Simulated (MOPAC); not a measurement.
**PM6-DH2 run of N2H (dinitrogen monohydride)**

Wanted: a structure relaxation of N2H (dinitrogen monohydride). 

The calculation is run with MOPAC 23.2.5.

9 further runs of the same task are left out: 9 set aside as unsound or not needed.

**Experimental background.**

Active Thermochemical Tables quotes, for the gas at 298.15 K: heat of formation 59.6 kcal/mol.

How close the calculation comes is told below.

## 1. The molecule

The species is N2H (3 atoms), meant as a doublet with charge 0. As SMILES, `[N]=N`. All atoms were displaced at random from a relaxed shape. The run starts from this shape.

Bond lengths: N1–N2 1.163 Å, N2–H3 1.049 Å. Angles: N1–N2–H3 124.7°.

## 2. A structure relaxation at PM6-DH2

run.mop

```
cycles=300 uhf disp gradients bonds gnorm=0.01 ef pm6-dh2 aux(precision=6) threads=1
HN2 optimise
[N]=N
N      0.707822    -0.654706     0.333918
N     -0.246081    -0.195980    -0.148206
H     -0.463285     0.829628    -0.181979
```

The run is started by

```
mopac run.mop
```

run.out:

```text
MOPAC v23.2.5
PM6-DH2 CALCULATION RESULTS
[...]
 *  GNORM      - EXIT WHEN GRADIENT NORM DROPS BELOW 0.010
[...]
           Empirical Formula: H N2  =     3 atoms
      MOLECULAR POINT GROUP   :   Cs
[...]
 CYCLE:     1 TIME:   0.008 TIME LEFT:  2.00D  GRAD.:    58.322 HEAT:  60.10326
[...]
 CYCLE:    20 TIME:   0.000 TIME LEFT:  2.00D  GRAD.:     0.067 HEAT:  57.98997
[...]
     SCF FIELD WAS ACHIEVED
[...]
                              SUM =         57.98997 KCAL/MOL = FINAL HEAT OF FORMATION
          TOTAL ENERGY            =       -370.69476 EV
          ELECTRONIC ENERGY       =       -689.96271 EV
          CORE-CORE REPULSION     =        319.26795 EV
          COSMO AREA              =         57.13 SQUARE ANGSTROMS
          COSMO VOLUME            =         38.92 CUBIC ANGSTROMS
          GRADIENT NORM           =          0.06727          =       0.03884 PER ATOM
          IONIZATION POTENTIAL    =          9.325956 EV
          ALPHA SOMO LUMO (EV)    =         -9.326  0.086
          BETA  SOMO LUMO (EV)    =        -13.068  0.682
          NO. OF ALPHA ELECTRONS  =          6
          NO. OF BETA  ELECTRONS  =          5
          MOLECULAR WEIGHT        =         29.0213         POINT GROUP:  Cs
[...]
                             CARTESIAN COORDINATES
   1    N        0.709175356    -0.687607499     0.331940936
   2    N       -0.218842444    -0.152800430    -0.129795355
   3    H       -0.569871545     0.791312827    -0.243241031
           Empirical Formula: H N2  =     3 atoms
      MOLECULAR POINT GROUP   :   Cs
[...]
              NET ATOMIC CHARGES AND DIPOLE CONTRIBUTIONS
  ATOM NO.   TYPE          CHARGE      No. of ELECS.   s-Pop       p-Pop
    1          N          -0.147349        5.1473     1.84132     3.30603
    2          N          -0.094766        5.0948     1.55158     3.54318
    3          H           0.242115        0.7579     0.75788
 DIPOLE           X         Y         Z       TOTAL
 POINT-CHG.    -1.065     1.476    -0.459     1.877
 HYBRID        -0.227     0.981    -0.043     1.008
 SUM           -1.292     2.457    -0.501     2.821
[...]
                    (S**2)  =    0.754031
[...]
 * JOB ENDED NORMALLY *
[...]
```

Run time: 0.06 s. Hardware: 1 thread of AMD EPYC 9R45 (Zen 5), shared host.

The path in brief:

| step | energy from the first frame kept (eV) | largest force (eV/Å) |
| --- | --- | --- |
| 0 | 0.0000 | 1.7279 |
| 1 | -0.0148 | 1.6548 |
| 2 | -0.0395 | 0.9094 |
| 3 | -0.0620 | 0.5622 |
| 4 | -0.0877 | 0.3526 |
| 5 | -0.0916 | 0.0611 |
| 6 | -0.0916 | 0.0163 |
| 7 | -0.0916 | 0.0118 |
| 8 | -0.0916 | 0.0027 |
| 9 | -0.0916 | 0.0022 |
| 10 | -0.0916 | 0.0023 |
| 11 | -0.0916 | 0.0023 |
| 12 | -0.0916 | 0.0023 |
| 13 | -0.0916 | 0.0023 |
| 14 | -0.0916 | 0.0025 |
| 15 | -0.0916 | 0.0026 |
| 16 | -0.0916 | 0.0024 |
| 17 | -0.0916 | 0.0022 |
| 18 | -0.0916 | 0.0023 |
| 19 | -0.0916 | 0.0023 |

After the run. Bond lengths: N1–N2 1.166 Å, N2–H3 1.014 Å. Angles: N1–N2–H3 138.3°.

## 3. What came out

At PM6-DH2:

```
                  quantity          value
   total energy at the end   -13.62278 Eh
             dipole moment         2.82 D
HOMO energy (over α and β)       -9.33 eV
LUMO energy (over α and β)        0.09 eV
         dispersion energy    0.00 kJ/mol
         heat of formation  58.0 kcal/mol
                      ⟨S²⟩          0.754
```

At the final geometry: Bond lengths: N1–N2 1.166 Å, N2–H3 1.014 Å. Angles: N1–N2–H3 138.3°. The optimisation took 19 steps and changed the energy by -0.092 eV. The measured heat of formation at 298 K is 59.6 kcal/mol (Active Thermochemical Tables); the method is off by -1.6 kcal/mol.
